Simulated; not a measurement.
In plane-wave PAW PBE, LaAlO₃ in the cubic perovskite structure (Pm-3m) relaxes to a = 3.812 Å. Al has 6 nearest neighbours from 1.91 Å (octahedral); La has 12 nearest neighbours from 2.70 Å (cuboctahedral). Its formation energy from the elements is -3.25 eV/atom, with no fitted shifts.

It is gapped at this level: 3.50 eV (indirect). The valence maximum lies at R and the conduction minimum at Γ. HSE06 on the same cell gives 4.81 eV. Gap from PBE with spin–orbit coupling: 3.49 eV.

An equation-of-state fit gives a bulk modulus of 192 GPa. The relaxed-ion elastic constants in GPa are C11 = 327, C12 = 124, C44 = 151. The elastic constants imply a Debye temperature near 662 K. Perturbation theory gives ε∞ = 4.83. Letting the ions move raises it to ε0 = 41.6. Born charges are O -2.47, Al +2.93, La +4.49 e. The phonon dispersion is unstable, down to 111i cm⁻¹. Without the LO–TO term the highest mode at Γ lies at 638 cm⁻¹. Bader charges are O -1.55, Al +2.55, La +2.08 e.

Measured, for comparison: a (Å) 3.810 [high temperature; as given in Fedwa El-Mellouhi, Edward N. Brothers, Melissa J. Lucero et al., Physical Review B (2013), arXiv:1211.6371] against 3.812. The calculation is for a static lattice.

This is a known high-temperature phase of the composition, computed here at zero pressure and temperature. Symmetry was held in the PBE relaxation. The references are the lowest solids computed at this level, not always the standard phases (solids in place of the gases). Scalar-relativistic: spin–orbit coupling is off unless named, which matters more the heavier the elements.

Potentials: the later of the program's two PAW sets.
